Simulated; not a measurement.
**AlHO (singlet): one geometry, many settings at scale of all distances = 0.895**

Aim: run AlHO (singlet) at one geometry under a spread of methods and options, and see what each costs and gives.

Program: an electronic-structure code, Gaussian basis. Level of theory: the settings change from run to run. These are calculated values, not measurements.

27 further runs of the same task are left out: 18 for a known fault of the program, 5 that didn't finish, 4 set aside as unsound or not needed.

### 1 What is computed

The geometry derives from a PBE0/def2-TZVP stationary point (not a proven minimum). All distances are scaled together.

3 atoms, charge 0, spin multiplicity 1.

Atoms are counted from 1 here; the program's logs count them from 0.

Bond lengths: Al1–O2 1.499 Å, O2–H3 0.850 Å. Angles: Al1–O2–H3 180.0°.

### 2 HF/6-31G

File in.yaml:

```yaml
crystal:
  periodic: [false, false, false]
  atoms:
    - {symbol: Al, position_ang: [0.000000, 0.000000, 1.282528]}
    - {symbol: O, position_ang: [0.000000, 0.000000, -0.216123]}
    - {symbol: H, position_ang: [0.000000, 0.000000, -1.066405]}
basis:
  gaussian: {orbitals: 6-31G}
magnetization: {spin_polarized: false}
hamiltonian: {xc: hf}
output: {forces: true, orbitals: {seedname: orbitals}}
```

The run is started by

```console
dft run in.yaml --threads 1 --pin off --events-out ev --progress --plain --max-ram 2393MiB
```

The program printed:

```text
Functional definition: HF
  name "HF"
  cite "Fock, Z. Phys. 61, 126 (1930) doi:10.1007/BF01340294"
  parent pbe
  exchange = exact_x
  correlation = 0
248 factors; integrals over basis functions are off by at most 4.0e-4 eV
mean field evaluation 1: about -8632.0549 eV, gradient 3.8e1 eV
mean field evaluation 2: about -8632.0650 eV, gradient 3.8e1 eV
mean field evaluation 4: about -8634.7636 eV, gradient 1.4e0 eV
mean field evaluation 8: about -8634.7758 eV, gradient 7.6e-4 eV
mean field -8634.77583884 eV, -317.3221592160 hartree, gradient 1.7e-5 eV, S^2 0.000000; 0 other end points of the search recorded, 0 dependent functions left out
the calculation of the forces begins
reference -8634.77583884 eV, -317.3221592160 hartree; 11, 11 occupied and 13, 13 virtual orbitals, 248 factors
Total energy: -8634.77583884 eV, -317.3221592160 hartree
Atom 0 at     0.000000     0.000000     1.282528 Å, force    -0.000000     0.000000     9.417130 eV/Å
Atom 1 at     0.000000     0.000000    -0.216123 Å, force    -0.000000     0.000000    -2.166178 eV/Å
Atom 2 at     0.000000     0.000000    -1.066405 Å, force     0.000000    -0.000000    -7.250952 eV/Å
Dipole moment:     0.000000    -0.000000    -0.432575 e Å
```

Wall time 0.4 s (1 thread of AMD EPYC 7R43, shared host).

### 3 CASSCF(2,7)/6-31G

File in.yaml:

```yaml
crystal:
  periodic: [false, false, false]
  atoms:
    - {symbol: Al, position_ang: [0.000000, 0.000000, 1.282528]}
    - {symbol: O, position_ang: [0.000000, 0.000000, -0.216123]}
    - {symbol: H, position_ang: [0.000000, 0.000000, -1.066405]}
basis:
  gaussian: {orbitals: 6-31G, fitting: {mean_field: def2-universal-jkfit}}
correlation: {active_space: {window: {electrons: 2, orbitals: 7}}}
```

Launched as before.

The program printed:

```text
Functional definition: HF
  name "HF"
  cite "Fock, Z. Phys. 61, 126 (1930) doi:10.1007/BF01340294"
  parent pbe
  exchange = exact_x
  correlation = 0
223 factors; integrals over basis functions are off by at most 1.1e-2 eV
mean field evaluation 1: about -8632.0603 eV, gradient 3.8e1 eV
mean field evaluation 2: about -8633.6812 eV, gradient 2.5e1 eV
mean field evaluation 4: about -8634.7742 eV, gradient 2.3e-1 eV
mean field -8634.77470277 eV, -317.3221174661 hartree, gradient 1.8e-6 eV, S^2 0.000000; 0 other end points of the search recorded, 0 dependent functions left out
reference -8634.77470277 eV, -317.3221174661 hartree; 11, 11 occupied and 13, 13 virtual orbitals, 223 factors
state -8635.48660588 eV, -317.3482794232 hartree
Total energy: -8635.48660588 eV, -317.3482794232 hartree
```

It took 1.2 s on 1 thread of AMD EPYC 7R43, shared host.

From the report: 49 determinants; active occupations 1.91, 0.04, 0.04, 0.01, 0.00, 0.00, 0.00.

### 4 CCSD on UHF/6-31G

File in.yaml:

```yaml
crystal:
  periodic: [false, false, false]
  atoms:
    - {symbol: Al, position_ang: [0.000000, 0.000000, 1.282528]}
    - {symbol: O, position_ang: [0.000000, 0.000000, -0.216123]}
    - {symbol: H, position_ang: [0.000000, 0.000000, -1.066405]}
basis:
  gaussian: {orbitals: 6-31G}
magnetization: {spin_polarized: true, initial_magnetization: 0}
correlation: {method: ccsd, electrons: outside_noble_gas}
scf: {omitted_lower_state_checks: [cluster_reference]}
output: {forces: true}
```

Same command.

The program printed, shortened:

```text
Functional definition: HF
  name "HF"
  cite "Fock, Z. Phys. 61, 126 (1930) doi:10.1007/BF01340294"
  parent pbe
[...]
248 factors; integrals over basis functions are off by at most 4.0e-4 eV
[...]
mean field -8634.77583884 eV, -317.3221592160 hartree, gradient 4.3e-6 eV, S^2 0.000000; 2 other end points of the search recorded, 0 dependent functions left out
6 core orbitals not correlated: weight in the atoms' cores, before any rotation towards them, 1.000 or more for the frozen orbitals, at most 0.000 for the correlated occupied ones
reference -8634.77583884 eV, -317.3221592160 hartree; 5, 5 occupied and 13, 13 virtual orbitals, 248 factors
second order -3.91355671 eV of doubles, -0.00000000 eV of singles
cycle   1  -4.01990606 eV  change   -1.1e-1 eV  update   7.7e-2
[...]
cycle  11  -4.24761904 eV  change   -4.3e-7 eV  update   2.4e-7
[...]
Total energy: -8639.02345788 eV, -317.4782563367 hartree
Atom 0 at     0.000000     0.000000     1.282528 Å, force    -0.000000     0.000000     9.993398 eV/Å
Atom 1 at     0.000000     0.000000    -0.216123 Å, force    -0.000000    -0.000000    -1.485985 eV/Å
Atom 2 at     0.000000     0.000000    -1.066405 Å, force     0.000000     0.000000    -8.507412 eV/Å
Dipole moment:     0.000000     0.000000    -0.381285 e Å
Checks for a lower state left out: cluster_reference
```

Wall time 0.69 s (1 thread of AMD EPYC 7R43, shared host).

From the report: ⟨S²⟩ of the determinant 0.000 (pure singlet: 0.00); correlation -4.2476 eV; T1 0.017; largest double amplitude 0.10.

### 5 BCCD/6-31G

File in.yaml:

```yaml
crystal:
  periodic: [false, false, false]
  atoms:
    - {symbol: Al, position_ang: [0.000000, 0.000000, 1.282528]}
    - {symbol: O, position_ang: [0.000000, 0.000000, -0.216123]}
    - {symbol: H, position_ang: [0.000000, 0.000000, -1.066405]}
basis:
  gaussian: {orbitals: 6-31G}
magnetization: {spin_polarized: false}
hamiltonian: {xc: {name: r2SCAN}}
correlation: {method: bccd, electrons: valence, diis_vectors: 4}
scf: {lower_state_search: full}
```

Launched as before.

The program printed, shortened:

```text
Functional definition: r2SCAN
  name "r2SCAN"
  cite "Furness, Kaplan, Ning, Perdew & Sun, J. Phys. Chem. Lett. 11, 8208 (2020) doi:10.1021/acs.jpclett.0c02405"
  cite "Furness, Kaplan, Ning, Perdew & Sun, J. Phys. Chem. Lett. 11, 9248 (2020) doi:10.1021/acs.jpclett.0c03077"
  parent r2scan
[...]
248 factors; integrals over basis functions are off by at most 4.0e-4 eV
[...]
mean field -8656.77901165 eV, -318.1307609024 hartree, gradient 3.0e-6 eV, S^2 0.000000; 2 other end points of the search recorded, 0 dependent functions left out
6 core orbitals not correlated: weight in the atoms' cores, before any rotation towards them, 1.000 or more for the frozen orbitals, at most 0.000 for the correlated occupied ones
reference -8634.54562156 eV, -317.3136988871 hartree; 5, 5 occupied and 13, 13 virtual orbitals, 248 factors
second order -4.15082201 eV of doubles, -0.14380787 eV of singles
cycle   1  -4.18800212 eV  change    1.0e-1 eV  update   8.3e-2
[...]
cycle   8  -4.42725331 eV  change   -1.6e-6 eV  update   1.1e-5
Total energy: -8638.97287487 eV, -317.4763974452 hartree
```

Wall time 2.5 s (1 thread of AMD EPYC 7R43, shared host).

From the report: correlation -4.4273 eV; largest double amplitude 0.10.

### 6 CCSD(T) on UHF/aug-cc-pVDZ

File in.yaml:

```yaml
crystal:
  periodic: [false, false, false]
  atoms:
    - {symbol: Al, position_ang: [0.000000, 0.000000, 1.282528]}
    - {symbol: O, position_ang: [0.000000, 0.000000, -0.216123]}
    - {symbol: H, position_ang: [0.000000, 0.000000, -1.066405]}
basis:
  gaussian: {orbitals: aug-cc-pVDZ}
magnetization: {spin_polarized: true, initial_magnetization: 0}
correlation: {method: ccsd_t, electrons: valence}
```

Launched as before.

The program printed, shortened:

```text
Functional definition: HF
  name "HF"
  cite "Fock, Z. Phys. 61, 126 (1930) doi:10.1007/BF01340294"
  parent pbe
[...]
575 factors; integrals over basis functions are off by at most 7.2e-4 eV
[...]
mean field -8636.41573059 eV, -317.3824241262 hartree, gradient 1.2e-6 eV, S^2 0.000000; 2 other end points of the search recorded, 0 dependent functions left out
6 core orbitals not correlated: weight in the atoms' cores, before any rotation towards them, 1.000 or more for the frozen orbitals, at most 0.000 for the correlated occupied ones
reference -8636.41573059 eV, -317.3824241262 hartree; 5, 5 occupied and 48, 48 virtual orbitals, 575 factors
second order -6.67774372 eV of doubles, -0.00000000 eV of singles
cycle   1  -6.85919765 eV  change   -1.8e-1 eV  update   7.9e-2
[...]
cycle   9  -7.11976329 eV  change   -5.7e-6 eV  update   7.3e-6
perturbative correction -0.18460044 eV, -0.0067839412 hartree
Total energy: -8643.72009432 eV, -317.6508545423 hartree
```

Run time: 3.4 s. Hardware: 1 thread of AMD EPYC 7R43, shared host.

From the report: ⟨S²⟩ of the determinant 0.000 (pure singlet: 0.00); correlation -7.3044 eV; T1 0.015; largest double amplitude 0.09.

### 7 CCSDT on UHF/6-31G

in.yaml, as its differences from that of step 6:

```diff
@@ -7,4 +7,6 @@
 basis:
-  gaussian: {orbitals: aug-cc-pVDZ}
+  gaussian: {orbitals: 6-31G}
 magnetization: {spin_polarized: true, initial_magnetization: 0}
-correlation: {method: ccsd_t, electrons: valence}
+correlation: {method: ccsdt, electrons: all, diis_vectors: 2}
+accuracy: high
+scf: {omitted_lower_state_checks: [cluster_reference]}
```

Same command.

The program printed, shortened:

```text
Functional definition: HF
  name "HF"
  cite "Fock, Z. Phys. 61, 126 (1930) doi:10.1007/BF01340294"
  parent pbe
[...]
470 factors; integrals over basis functions are off by at most 3.8e-9 eV
[...]
mean field -8634.77597695 eV, -317.3221642914 hartree, gradient 9.2e-8 eV, S^2 0.000000; 2 other end points of the search recorded, 0 dependent functions left out
reference -8634.77597695 eV, -317.3221642914 hartree; 11, 11 occupied and 13, 13 virtual orbitals, 470 factors
second order -4.03421384 eV of doubles, -0.00000000 eV of singles
cycle   1  -4.13158946 eV  change   -9.7e-2 eV  update   8.0e-2
[...]
cycle  26  -4.42444680 eV  change   6.6e-10 eV  update   2.1e-9
Total energy: -8639.20042374 eV, -317.4847597121 hartree
Checks for a lower state left out: cluster_reference
```

Run time: 14 s. Hardware: 1 thread of AMD EPYC 7R43, shared host.

From the report: ⟨S²⟩ of the determinant 0.000 (pure singlet: 0.00); correlation -4.4244 eV; T1 0.011; largest double amplitude 0.10.

### 8 The runs in one table

Where basis and cores are those of an earlier FCI/6-31G run (-8639.1002 eV), and the state is the same kind, the miss against it is given.

| level | correlated | functions | energy (eV) | from FCI (meV) | time |
| --- | --- | --- | --- | --- | --- |
| HF/6-31G |  | 24 | -8634.7758 | 4324.3 | 0.4 s |
| CASSCF(2,7)/6-31G |  | 24 | -8635.4866 | 3613.5 | 1.2 s |
| CCSD on UHF/6-31G | outside noble gas | 24 | -8639.0235 | 76.7 | 0.69 s |
| BCCD/6-31G (on r2SCAN orbitals) | valence | 24 | -8638.9729 | 127.3 | 2.5 s |
| CCSD(T) on UHF/aug-cc-pVDZ | valence | 59 | -8643.7201 |  | 3.4 s |
| CCSDT on UHF/6-31G | all | 24 | -8639.2004 |  | 14 s |

### 9 Results

```
quantity                     value
    runs                         6
quickest           HF/6-31G, 0.4 s
 slowest  CCSDT on UHF/6-31G, 14 s
```

Total energies in different bases, with other cores or another treatment of relativity can't be set against each other. CCSDT on UHF/6-31G took 35 times as long as HF/6-31G; the jobs differ in more than the method. Hartree-Fock, CASSCF and CASCI lack dynamic correlation by design. Cores frozen from Kohn-Sham orbitals shift the total energy.
